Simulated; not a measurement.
# SiF+ (singlet): one geometry, many settings

What do other methods and options give for SiF+ (singlet) at this geometry, and how long do they take?

Method: the settings change from run to run; program: unnamed code, Gaussian basis.

10 further runs of the same task are left out: 4 for a known fault of the program, 2 that didn't finish, 4 set aside as unsound or not needed.

### 1 The geometry

The geometry is a PBE0/def2-TZVP stationary point (not a proven minimum).

2 atoms, charge 1, spin multiplicity 1.

Atoms are counted from 1 here; the program's logs count them from 0.

Bond lengths: Si1–F2 1.536 Å.

### 2 NEVPT4(SD)(4,2)/6-31G*

Contents of in.yaml:

```yaml
crystal:
  periodic: [false, false, false]
  atoms:
    - {symbol: Si, position_ang: [0.000000, 0.000000, 0.000000]}
    - {symbol: F, position_ang: [0.000000, 0.000000, 1.536400]}
basis:
  gaussian: {orbitals: "6-31G*"}
total_charge: 1
correlation: {method: fic_nevpt4_sd, electrons: outside_noble_gas, active_space: {window: {electrons: 4, orbitals: 2}}}
```

On the command line:

```sh
$ dft run in.yaml --threads 1 --pin off --events-out ev --progress --plain --max-ram 2393MiB
```

The program printed:

```text
Functional definition: HF
  name "HF"
  cite "Fock, Z. Phys. 61, 126 (1930) doi:10.1007/BF01340294"
  parent pbe
  exchange = exact_x
  correlation = 0
292 factors; integrals over basis functions are off by at most 9.4e-4 eV
mean field evaluation 1: about -10552.8669 eV, gradient 6.7e1 eV
mean field evaluation 2: about -10552.8765 eV, gradient 6.7e1 eV
mean field evaluation 4: about -10560.3910 eV, gradient 2.6e0 eV
mean field evaluation 8: about -10560.4256 eV, gradient 1.7e-1 eV
mean field -10560.42572221 eV, -388.0884871776 hartree, gradient 3.0e-6 eV, S^2 0.000000; 0 other end points of the search recorded, 0 dependent functions left out
reference -10560.42572221 eV, -388.0884871776 hartree; 11, 11 occupied and 23, 23 virtual orbitals, 292 factors
state -10560.42572221 eV, -388.0884871776 hartree
state -10560.42572221 eV, -388.0884871776 hartree; corrected -10567.02150225 eV, -388.3308776233 hartree
WARN: 2 active orbitals are nearly empty or full. The corrections depend on them more than the energy does, and are more stable in an active space without them
Total energy: -10567.02150225 eV, -388.3308776233 hartree
```

Wall time 2.1 s (1 thread of AMD EPYC, shared host).

From the report: 1 determinant; active occupations 2.00, 2.00. The report marks this result as in doubt.

### 3 BCCD on RHF/6-31G

Contents of in.yaml:

```yaml
crystal:
  periodic: [false, false, false]
  atoms:
    - {symbol: Si, position_ang: [0.000000, 0.000000, 0.000000]}
    - {symbol: F, position_ang: [0.000000, 0.000000, 1.536400]}
basis:
  gaussian: {orbitals: 6-31G, point_charges: [{charge: 0.50, position_ang: [4.168, -0.444, -0.629]}]}
total_charge: 1
magnetization: {spin_polarized: false}
correlation: {method: bccd, electrons: valence}
accuracy: high
output: {forces: true}
```

Launched as before.

The program printed, cut to the lines that bear on the results:

```text
Functional definition: HF
  name "HF"
  cite "Fock, Z. Phys. 61, 126 (1930) doi:10.1007/BF01340294"
  parent pbe
[...]
402 factors; integrals over basis functions are off by at most 2.8e-9 eV
[...]
mean field -10556.66188703 eV, -387.9501687858 hartree, gradient 2.5e-8 eV, S^2 0.000000; 0 other end points of the search recorded, 0 dependent functions left out
6 core orbitals not correlated: weight in the atoms' cores, before any rotation towards them, 1.000 or more for the frozen orbitals, at most 0.000 for the correlated occupied ones
reference -10556.66188703 eV, -387.9501687858 hartree; 5, 5 occupied and 11, 11 virtual orbitals, 402 factors
second order -4.52079124 eV of doubles, -0.00000000 eV of singles
cycle   1  -4.35085811 eV  change    1.7e-1 eV  update   1.0e-1
[...]
cycle  19  -4.67244741 eV  change   3.3e-10 eV  update   1.1e-9
[...]
Total energy: -10561.33433444 eV, -388.1218780610 hartree
Atom 0 at     0.000000     0.000000     0.000000 Å, force    -0.426930     0.045479    -5.021164 eV/Å
Atom 1 at     0.000000     0.000000     1.536400 Å, force     0.010956    -0.001167     5.079901 eV/Å
Dipole moment:    -0.061592     0.006561    -0.839617 e Å
```

Wall time 1.5 s (1 thread of AMD EPYC, shared host).

From the report: correlation -4.6724 eV; largest double amplitude 0.10.

### 4 BCCD on UHF/def2-SVP

Contents of in.yaml:

```yaml
crystal:
  periodic: [false, false, false]
  atoms:
    - {symbol: Si, position_ang: [0.000000, 0.000000, 0.000000]}
    - {symbol: F, position_ang: [0.000000, 0.000000, 1.536400]}
basis:
  gaussian: {orbitals: def2-SVP}
total_charge: 1
magnetization: {spin_polarized: true, initial_magnetization: 0}
correlation: {method: bccd, electrons: outside_noble_gas}
```

Same command.

The program printed, cut to the lines that bear on the results:

```text
Functional definition: HF
  name "HF"
  cite "Fock, Z. Phys. 61, 126 (1930) doi:10.1007/BF01340294"
  parent pbe
[...]
294 factors; integrals over basis functions are off by at most 6.1e-4 eV
[...]
mean field -10555.88533840 eV, -387.9216311500 hartree, gradient 2.4e-6 eV, S^2 0.000000; 2 other end points of the search recorded, 0 dependent functions left out
6 core orbitals not correlated: weight in the atoms' cores, before any rotation towards them, 1.000 or more for the frozen orbitals, at most 0.000 for the correlated occupied ones
reference -10555.88533840 eV, -387.9216311500 hartree; 5, 5 occupied and 21, 21 virtual orbitals, 294 factors
second order -6.71706910 eV of doubles, -0.00000000 eV of singles
cycle   1  -6.74804795 eV  change   -3.1e-2 eV  update   9.1e-2
[...]
cycle  10  -7.05457517 eV  change    6.5e-7 eV  update   2.5e-6
Total energy: -10562.93991356 eV, -388.1808820056 hartree
```

Wall time 2.3 s (1 thread of AMD EPYC, shared host).

From the report: ⟨S²⟩ of the determinant 0.000 (pure singlet: 0.00); correlation -7.0546 eV; largest double amplitude 0.11.

### 5 CCSD on RHF/cc-pVTZ

Contents of in.yaml:

```yaml
crystal:
  periodic: [false, false, false]
  atoms:
    - {symbol: Si, position_ang: [0.000000, 0.000000, 0.000000]}
    - {symbol: F, position_ang: [0.000000, 0.000000, 1.536400]}
basis:
  gaussian: {orbitals: cc-pVTZ, fitting: {mean_field: def2-universal-jkfit}}
total_charge: 1
magnetization: {spin_polarized: false}
correlation: {method: ccsd, electrons: outside_noble_gas}
```

Launched as before.

The program printed, cut to the lines that bear on the results:

```text
Functional definition: HF
  name "HF"
  cite "Fock, Z. Phys. 61, 126 (1930) doi:10.1007/BF01340294"
  parent pbe
[...]
205 factors; integrals over basis functions are off by at most 8.9e-1 eV
[...]
mean field -10562.30301422 eV, -388.1574763865 hartree, gradient 7.2e-7 eV, S^2 0.000000; 0 other end points of the search recorded, 0 dependent functions left out
6 core orbitals not correlated: weight in the atoms' cores, before any rotation towards them, 1.000 or more for the frozen orbitals, at most 0.000 for the correlated occupied ones
reference -10562.30301422 eV, -388.1574763865 hartree; 5, 5 occupied and 53, 53 virtual orbitals, 205 factors
second order -8.74456590 eV of doubles, -0.00000000 eV of singles
cycle   1  -8.68754433 eV  change    5.7e-2 eV  update   8.6e-2
[...]
cycle  10  -9.01953039 eV  change    1.3e-6 eV  update   3.6e-6
Total energy: -10571.32254462 eV, -388.4889380149 hartree
```

Wall time 2 s (1 thread of AMD EPYC, shared host).

From the report: correlation -9.0195 eV; T1 0.017; largest double amplitude 0.11.

### 6 MRCISD+Q(relaxed)(2,7)/6-31G

Contents of in.yaml:

```yaml
crystal:
  periodic: [false, false, false]
  atoms:
    - {symbol: Si, position_ang: [0.000000, 0.000000, 0.000000]}
    - {symbol: F, position_ang: [0.000000, 0.000000, 1.536400]}
basis:
  gaussian: {orbitals: 6-31G}
total_charge: 1
hamiltonian: {pseudopotentials: {relativity: none}}
correlation: {method: fic_mrcisd_q_relaxed, electrons: all, active_space: {window: {electrons: 2, orbitals: 7}}}
scf: {lower_state_search: light}
```

Same command.

The program printed, cut to the lines that bear on the results:

```text
Functional definition: HF
  name "HF"
  cite "Fock, Z. Phys. 61, 126 (1930) doi:10.1007/BF01340294"
  parent pbe
[...]
215 factors; integrals over basis functions are off by at most 1.7e-4 eV
[...]
mean field -10558.41319576 eV, -388.0145281945 hartree, gradient 1.4e-6 eV, S^2 0.000000; 0 other end points of the search recorded, 0 dependent functions left out
reference -10558.41319576 eV, -388.0145281945 hartree; 11, 11 occupied and 11, 11 virtual orbitals, 215 factors
state -10559.23962230 eV, -388.0448988098 hartree
contracted CI cycle   1: correlation -0.00000000 eV, -0.0000000000 hartree, residual 2.22e1 eV
contracted CI cycle   2: correlation -3.69404253 eV, -0.1357535590 hartree, residual 3.07e0 eV
contracted CI cycle   3: correlation -3.84137608 eV, -0.1411679670 hartree, residual 1.35e0 eV
contracted CI cycle   4: correlation -3.86805626 eV, -0.1421484457 hartree, residual 3.62e-1 eV
contracted CI cycle   5: correlation -3.87005763 eV, -0.1422219945 hartree, residual 1.15e-1 eV
contracted CI cycle   6: correlation -3.87019921 eV, -0.1422271976 hartree, residual 2.91e-2 eV
contracted CI cycle   7: correlation -3.87021132 eV, -0.1422276428 hartree, residual 8.71e-3 eV
contracted CI cycle   8: correlation -3.87021226 eV, -0.1422276773 hartree, residual 2.79e-3 eV
contracted CI cycle   9: correlation -3.87021240 eV, -0.1422276825 hartree, residual 1.20e-3 eV
state -10559.23962230 eV, -388.0448988098 hartree; corrected -10563.28405095 eV, -388.1935288212 hartree
WARN: 2 active orbitals are nearly empty or full. The corrections depend on them more than the energy does, and are more stable in an active space without them
Total energy: -10563.28405095 eV, -388.1935288212 hartree
```

Wall time 5.5 s (1 thread of AMD EPYC, shared host).

From the report: 17 determinants; active occupations 1.92, 0.04, 0.04, 0.01, 0.00, 0.00, 0.00. The report marks this result as in doubt.

### 7 MRCISD+Q(6,4)/6-31G

Contents of in.yaml:

```yaml
crystal:
  periodic: [false, false, false]
  atoms:
    - {symbol: Si, position_ang: [0.000000, 0.000000, 0.000000]}
    - {symbol: F, position_ang: [0.000000, 0.000000, 1.536400]}
basis:
  gaussian: {orbitals: 6-31G}
total_charge: 1
correlation: {method: fic_mrcisd_q, electrons: all, active_space: {window: {electrons: 6, orbitals: 4}}}
```

The command is unchanged.

The program printed, cut to the lines that bear on the results:

```text
Functional definition: HF
  name "HF"
  cite "Fock, Z. Phys. 61, 126 (1930) doi:10.1007/BF01340294"
  parent pbe
[...]
215 factors; integrals over basis functions are off by at most 1.7e-4 eV
[...]
mean field -10558.41319576 eV, -388.0145281945 hartree, gradient 1.4e-6 eV, S^2 0.000000; 0 other end points of the search recorded, 0 dependent functions left out
reference -10558.41319576 eV, -388.0145281945 hartree; 11, 11 occupied and 11, 11 virtual orbitals, 215 factors
state -10558.80830547 eV, -388.0290482088 hartree
contracted CI cycle   1: correlation 0.00000000 eV, 0.0000000000 hartree, residual 2.25e1 eV
contracted CI cycle   2: correlation -3.93323102 eV, -0.1445435738 hartree, residual 3.77e0 eV
contracted CI cycle   3: correlation -4.16216824 eV, -0.1529568618 hartree, residual 1.61e0 eV
contracted CI cycle   4: correlation -4.20064433 eV, -0.1543708318 hartree, residual 4.73e-1 eV
contracted CI cycle   5: correlation -4.20393679 eV, -0.1544918275 hartree, residual 1.52e-1 eV
contracted CI cycle   6: correlation -4.20424815 eV, -0.1545032697 hartree, residual 4.65e-2 eV
contracted CI cycle   7: correlation -4.20427943 eV, -0.1545044195 hartree, residual 1.72e-2 eV
contracted CI cycle   8: correlation -4.20428335 eV, -0.1545045633 hartree, residual 6.00e-3 eV
contracted CI cycle   9: correlation -4.20428380 eV, -0.1545045798 hartree, residual 2.28e-3 eV
state -10558.80830547 eV, -388.0290482088 hartree; corrected -10563.24692470 eV, -388.1921644566 hartree
WARN: 1 active orbitals are nearly empty or full. The corrections depend on them more than the energy does, and are more stable in an active space without them
Total energy: -10563.24692470 eV, -388.1921644566 hartree
```

It took 3.1 s on 1 thread of AMD EPYC, shared host.

From the report: 8 determinants; active occupations 2.00, 2.00, 1.96, 0.04. The report marks this result as in doubt.

### 8 NEVPT2(8,7)/def2-mTZVP

Contents of in.yaml:

```yaml
crystal:
  periodic: [false, false, false]
  atoms:
    - {symbol: Si, position_ang: [0.000000, 0.000000, 0.000000]}
    - {symbol: F, position_ang: [0.000000, 0.000000, 1.536400]}
basis:
  gaussian: {orbitals: def2-mTZVP}
total_charge: 1
correlation: {method: sc_nevpt2, electrons: outside_noble_gas, active_space: {window: {electrons: 8, orbitals: 7}}}
```

Same command.

The program printed:

```text
Functional definition: HF
  name "HF"
  cite "Fock, Z. Phys. 61, 126 (1930) doi:10.1007/BF01340294"
  parent pbe
  exchange = exact_x
  correlation = 0
329 factors; integrals over basis functions are off by at most 1.1e-3 eV
mean field evaluation 1: about -10554.0799 eV, gradient 7.3e1 eV
mean field evaluation 2: about -10554.0821 eV, gradient 7.3e1 eV
mean field evaluation 4: about -10562.0788 eV, gradient 3.2e0 eV
mean field evaluation 8: about -10562.1205 eV, gradient 1.9e-1 eV
mean field -10562.12064737 eV, -388.1507745282 hartree, gradient 4.9e-6 eV, S^2 0.000000; 0 other end points of the search recorded, 0 dependent functions left out
reference -10562.12064737 eV, -388.1507745282 hartree; 11, 11 occupied and 30, 30 virtual orbitals, 329 factors
state -10564.99875322 eV, -388.2565429677 hartree
state -10564.99875322 eV, -388.2565429677 hartree; corrected -10568.38543782 eV, -388.3810013311 hartree
Total energy: -10568.38543782 eV, -388.3810013311 hartree
```

Wall time 5.5 s (1 thread of AMD EPYC, shared host).

From the report: 321 determinants; active occupations 2.00, 1.98, 1.98, 1.98, 0.02, 0.02, 0.02.

### 9 MP2 on UHF/STO-3G

Contents of in.yaml:

```yaml
crystal:
  periodic: [false, false, false]
  atoms:
    - {symbol: Si, position_ang: [0.000000, 0.000000, 0.000000]}
    - {symbol: F, position_ang: [0.000000, 0.000000, 1.536400]}
basis:
  gaussian: {orbitals: STO-3G}
total_charge: 1
magnetization: {spin_polarized: true, initial_magnetization: 0}
correlation: {method: mp2, electrons: all}
output: {forces: true}
```

Same command.

The program printed:

```text
Functional definition: HF
  name "HF"
  cite "Fock, Z. Phys. 61, 126 (1930) doi:10.1007/BF01340294"
  parent pbe
  exchange = exact_x
  correlation = 0
162 factors; integrals over basis functions are off by at most 2.7e-5 eV
mean field evaluation 1: about -10429.2089 eV, gradient 2.1e1 eV
mean field evaluation 2: about -10429.2357 eV, gradient 2.1e1 eV
mean field evaluation 4: about -10434.0776 eV, gradient 1.0e0 eV
mean field evaluation 8: about -10434.0958 eV, gradient 1.9e-2 eV
mean field -10434.09579809 eV, -383.4459480957 hartree, gradient 3.0e-6 eV, S^2 0.000000; 0 other end points of the search recorded, 0 dependent functions left out
reference -10434.09579809 eV, -383.4459480957 hartree; 11, 11 occupied and 3, 3 virtual orbitals, 162 factors
second order -1.92796713 eV of doubles, -0.00000000 eV of singles
the calculation of the forces begins
Total energy: -10436.02376522 eV, -383.5167995809 hartree
Atom 0 at     0.000000     0.000000     0.000000 Å, force    -0.000000    -0.000000    -0.590611 eV/Å
Atom 1 at     0.000000     0.000000     1.536400 Å, force     0.000000     0.000000     0.590611 eV/Å
Dipole moment:     0.000000     0.000000    -0.382630 e Å
```

Run time: 0.52 s. Hardware: 1 thread of AMD EPYC, shared host.

From the report: ⟨S²⟩ of the determinant 0.000 (pure singlet: 0.00).

### 10 NEVPT4(SD)(8,4)/cc-pVDZ

Contents of in.yaml:

```yaml
crystal:
  periodic: [false, false, false]
  atoms:
    - {symbol: Si, position_ang: [0.000000, 0.000000, 0.000000]}
    - {symbol: F, position_ang: [0.000000, 0.000000, 1.536400]}
basis:
  gaussian: {orbitals: cc-pVDZ}
total_charge: 1
correlation: {method: fic_nevpt4_sd, electrons: valence, active_space: {window: {electrons: 8, orbitals: 4}}}
```

The command is unchanged.

The program printed:

```text
Functional definition: HF
  name "HF"
  cite "Fock, Z. Phys. 61, 126 (1930) doi:10.1007/BF01340294"
  parent pbe
  exchange = exact_x
  correlation = 0
314 factors; integrals over basis functions are off by at most 8.0e-4 eV
mean field evaluation 1: about -10552.8826 eV, gradient 6.6e1 eV
mean field evaluation 2: about -10552.8854 eV, gradient 6.6e1 eV
mean field evaluation 4: about -10560.5677 eV, gradient 2.4e0 eV
mean field evaluation 8: about -10560.5979 eV, gradient 1.6e-1 eV
mean field -10560.59808425 eV, -388.0948213657 hartree, gradient 2.6e-6 eV, S^2 0.000000; 0 other end points of the search recorded, 0 dependent functions left out
reference -10560.59808425 eV, -388.0948213657 hartree; 11, 11 occupied and 21, 21 virtual orbitals, 314 factors
state -10560.59808425 eV, -388.0948213657 hartree
state -10560.59808425 eV, -388.0948213657 hartree; corrected -10567.59179215 eV, -388.3518353906 hartree
WARN: 4 active orbitals are nearly empty or full. The corrections depend on them more than the energy does, and are more stable in an active space without them
Total energy: -10567.59179215 eV, -388.3518353906 hartree
```

Wall time 2.1 s (1 thread of AMD EPYC, shared host).

From the report: 1 determinant; active occupations 2.00, 2.00, 2.00, 2.00. The report marks this result as in doubt.

### 11 All runs side by side

Where basis and cores are those of an earlier RCCSDT(Q)/cc-pVTZ run (-10571.6212 eV), and the state is the same kind, the miss against it is given. † marks a result that the program doubts.

```
                                    level         correlated  functions  energy (eV)  from RCCSDT(Q) (meV)    time
                 NEVPT4(SD)(4,2)/6-31G* †  outside noble gas         34  -10567.0215                         2.1 s
BCCD on RHF/6-31G (beside a point charge)            valence         22  -10561.3343                         1.5 s
                     BCCD on UHF/def2-SVP  outside noble gas         32  -10562.9399                         2.3 s
                      CCSD on RHF/cc-pVTZ  outside noble gas         64  -10571.3225                 298.7     2 s
           MRCISD+Q(relaxed)(2,7)/6-31G †                all         22  -10563.2841                         5.5 s
                    MRCISD+Q(6,4)/6-31G †                all         22  -10563.2469                         3.1 s
                   NEVPT2(8,7)/def2-mTZVP  outside noble gas         41  -10568.3854                         5.5 s
                        MP2 on UHF/STO-3G                all         14  -10436.0238                        0.52 s
                NEVPT4(SD)(8,4)/cc-pVDZ †            valence         32  -10567.5918                         2.1 s
```

### 12 Summary of results

```
quantity                                  value
    runs                                      9
quickest              MP2 on UHF/STO-3G, 0.52 s
 slowest  MRCISD+Q(relaxed)(2,7)/6-31G †, 5.5 s
```

Total energies in different bases, with other cores or another treatment of relativity can't be set against each other. MRCISD+Q(relaxed)(2,7)/6-31G † took 11 times as long as MP2 on UHF/STO-3G; the jobs differ in more than the method.
